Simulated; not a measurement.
# H₂F (doublet): correlated methods under varied settings at distance H1–H2 along a hydrogen transfer = 1.001 Å

What do other methods and options give for H₂F (doublet) at this geometry, and how long do they take?

Computed with an electronic-structure code, Gaussian basis. Level: the settings change from run to run.

6 further runs of the same task are left out: 6 that didn't finish.

### Step 1. What is computed

The geometry derives from fragments relaxed apart (PBE0/def2-TZVP) and kept rigid, so it is no stationary point. A hydrogen atom is moved between rigid fragments.

3 atoms, charge 0, spin multiplicity 2.

Atoms are counted from 1 here; the program's logs count them from 0.

Bond lengths: H2–F3 0.900 Å.

### Step 2. CASSCF(7,5)/def2-SVP

File in.yaml:

```yaml
crystal:
  periodic: [false, false, false]
  atoms:
    - {symbol: H, position_ang: [0.000000, 0.000000, -0.967333]}
    - {symbol: H, position_ang: [0.000000, 0.000000, 0.033667]}
    - {symbol: F, position_ang: [0.000000, 0.000000, 0.933667]}
basis:
  gaussian: {orbitals: def2-SVP}
magnetization: {spin_polarized: false, initial_magnetization: 1}
correlation: {active_space: {window: {electrons: 7, orbitals: 5}, states: [{multiplicity: 2, weights: [0.5, 1, 0.5]}, {multiplicity: 4, weights: [1]}], root: 1}}
accuracy: high
```

The run is started by

```sh
> dft run in.yaml --threads 1 --pin off --events-out ev --progress --plain --max-ram 2393MiB
```

Standard output:

```text
Functional definition: HF
  name "HF"
  cite "Fock, Z. Phys. 61, 126 (1930) doi:10.1007/BF01340294"
  parent pbe
  exchange = exact_x
  correlation = 0
383 factors; integrals over basis functions are off by at most 3.7e-9 eV
mean field evaluation 1: about -2730.5630 eV, gradient 2.2e1 eV
mean field evaluation 2: about -2730.5637 eV, gradient 2.2e1 eV
mean field evaluation 4: about -2731.8643 eV, gradient 1.9e0 eV
mean field evaluation 8: about -2731.8941 eV, gradient 1.1e-1 eV
mean field -2731.89417442 eV, -100.3952591654 hartree, gradient 1.1e-8 eV, S^2 0.750000; 0 other end points of the search recorded, 0 dependent functions left out
reference -2731.89417442 eV, -100.3952591654 hartree; 6, 5 occupied and 18, 19 virtual orbitals, 383 factors
state -2730.78401621 eV, -100.3544616037 hartree
state -2726.74984353 eV, -100.2062084924 hartree
state -2726.74199600 eV, -100.2059201010 hartree
state -2718.15831194 eV, -99.8904755299 hartree
Total energy: -2726.74984353 eV, -100.2062084924 hartree
```

Wall time 0.3 s (1 thread of Arm Neoverse V2, shared host).

From the report: 50 determinants; active occupations (of the averaged states) 1.99, 1.83, 1.50, 1.33, 0.35.

### Step 3. CASCI(7,6)/6-31++G**

File in.yaml:

```yaml
crystal:
  periodic: [false, false, false]
  atoms:
    - {symbol: H, position_ang: [0.000000, 0.000000, -0.967333]}
    - {symbol: H, position_ang: [0.000000, 0.000000, 0.033667]}
    - {symbol: F, position_ang: [0.000000, 0.000000, 0.933667]}
basis:
  gaussian: {orbitals: "6-31++G**"}
magnetization: {spin_polarized: false, initial_magnetization: 1}
correlation: {active_space: {window: {electrons: 7, orbitals: 6}, fixed_orbitals: true}}
output: {forces: true}
```

Same command.

Standard output (excerpt; [...] marks lines left out):

```text
Functional definition: HF
  name "HF"
  cite "Fock, Z. Phys. 61, 126 (1930) doi:10.1007/BF01340294"
  parent pbe
[...]
266 factors; integrals over basis functions are off by at most 5.9e-4 eV
[...]
mean field -2734.36808328 eV, -100.4861736394 hartree, gradient 1.9e-6 eV, S^2 0.750000; 0 other end points of the search recorded, 0 dependent functions left out
reference -2734.36808328 eV, -100.4861736394 hartree; 6, 5 occupied and 25, 26 virtual orbitals, 266 factors
state -2734.37808632 eV, -100.4865412442 hartree
[...]
Total energy: -2734.37808632 eV, -100.4865412442 hartree
Atom 0 at     0.000000     0.000000    -0.967333 Å, force    -0.000000    -0.000000    -3.261580 eV/Å
Atom 1 at     0.000000     0.000000     0.033667 Å, force     0.000000     0.000000     0.786859 eV/Å
Atom 2 at     0.000000     0.000000     0.933667 Å, force     0.000000    -0.000000     2.474721 eV/Å
Dipole moment:     0.000000     0.000000    -0.457008 e Å
```

Run time: 0.12 s. Hardware: 1 thread of Arm Neoverse V2, shared host.

From the report: 76 determinants; active occupations 2.00, 2.00, 2.00, 1.00, 0.00, 0.00.

### Step 4. CCSDT(Q) on UHF/def2-SVP

File in.yaml:

```yaml
crystal:
  periodic: [false, false, false]
  atoms:
    - {symbol: H, position_ang: [0.000000, 0.000000, -0.967333]}
    - {symbol: H, position_ang: [0.000000, 0.000000, 0.033667]}
    - {symbol: F, position_ang: [0.000000, 0.000000, 0.933667]}
basis:
  gaussian: {orbitals: def2-SVP}
magnetization: {spin_polarized: true, initial_magnetization: 1}
hamiltonian: {pseudopotentials: {relativity: scalar}}
correlation: {method: ccsdt_q, electrons: valence}
```

The command is unchanged.

Standard output (excerpt; [...] marks lines left out):

```text
Functional definition: HF
  name "HF"
  cite "Fock, Z. Phys. 61, 126 (1930) doi:10.1007/BF01340294"
  parent pbe
[...]
359 factors; integrals over basis functions are off by at most 2.1e-7 eV
[...]
mean field -2734.16486429 eV, -100.4787054791 hartree, gradient 1.4e-6 eV, S^2 0.755248; 0 other end points of the search recorded, 0 dependent functions left out
1 core orbitals not correlated: weight in the atoms' cores, before any rotation towards them, 1.000 or more for the frozen orbitals, at most 0.000 for the correlated occupied ones
reference -2734.16486429 eV, -100.4787054791 hartree; 5, 4 occupied and 18, 19 virtual orbitals, 359 factors
second order -5.54904256 eV of doubles, -0.00000000 eV of singles
cycle   1  -5.61282910 eV  change   -6.4e-2 eV  update   3.9e-2
[...]
cycle  13  -5.78863513 eV  change   -6.6e-7 eV  update   1.9e-7
perturbative correction -0.01074280 eV, -0.0003947905 hartree
Total energy: -2739.96424221 eV, -100.6918286869 hartree
Relativity: scalar
```

Run time: 2.6 s. Hardware: 1 thread of Arm Neoverse V2, shared host.

From the report: ⟨S²⟩ of the determinant 0.755 (pure doublet: 0.75); correlation -5.7994 eV; T1 0.009; largest double amplitude 0.04.

### Step 5. CCSDT on UHF/aug-cc-pVDZ

in.yaml: that of step 4 with these lines changed.

```diff
@@ -7,5 +7,4 @@
 basis:
-  gaussian: {orbitals: def2-SVP}
+  gaussian: {orbitals: aug-cc-pVDZ}
 magnetization: {spin_polarized: true, initial_magnetization: 1}
-hamiltonian: {pseudopotentials: {relativity: scalar}}
-correlation: {method: ccsdt_q, electrons: valence}
+correlation: {method: ccsdt, electrons: outside_noble_gas}
```

Same command.

Standard output (excerpt; [...] marks lines left out):

```text
Functional definition: HF
  name "HF"
  cite "Fock, Z. Phys. 61, 126 (1930) doi:10.1007/BF01340294"
  parent pbe
[...]
621 factors; integrals over basis functions are off by at most 2.4e-7 eV
[...]
mean field -2734.72613365 eV, -100.4993317478 hartree, gradient 2.6e-6 eV, S^2 0.754942; 0 other end points of the search recorded, 0 dependent functions left out
1 core orbitals not correlated: weight in the atoms' cores, before any rotation towards them, 1.000 or more for the frozen orbitals, at most 0.000 for the correlated occupied ones
reference -2734.72613365 eV, -100.4993317478 hartree; 5, 4 occupied and 35, 36 virtual orbitals, 621 factors
second order -6.19602277 eV of doubles, -0.00000000 eV of singles
cycle   1  -6.17396302 eV  change    2.2e-2 eV  update   6.4e-2
[...]
cycle  14  -6.47133394 eV  change    2.7e-7 eV  update   9.5e-7
Total energy: -2741.19746759 eV, -100.7371488835 hartree
```

It took 5.5 s on 1 thread of Arm Neoverse V2, shared host.

From the report: ⟨S²⟩ of the determinant 0.755 (pure doublet: 0.75); correlation -6.4713 eV; T1 0.013; largest double amplitude 0.03.

### Step 6. The runs in one table

```
                                              level         correlated  functions  energy (eV)    time
CASSCF(7,5)/def2-SVP (excited root 1 of an average)                            24   -2726.7498   0.3 s
                               CASCI(7,6)/6-31++G**                            31   -2734.3781  0.12 s
          CCSDT(Q) on UHF/def2-SVP (relativity set)            valence         24   -2739.9642   2.6 s
                           CCSDT on UHF/aug-cc-pVDZ  outside noble gas         41   -2741.1975   5.5 s
```

### Step 7. Summary of results

```
quantity                            value
    runs                                4
quickest     CASCI(7,6)/6-31++G**, 0.12 s
 slowest  CCSDT on UHF/aug-cc-pVDZ, 5.5 s
```

Total energies in different bases, with other cores or another treatment of relativity can't be set against each other. CCSDT on UHF/aug-cc-pVDZ took 46 times as long as CASCI(7,6)/6-31++G**; the jobs differ in more than the method.
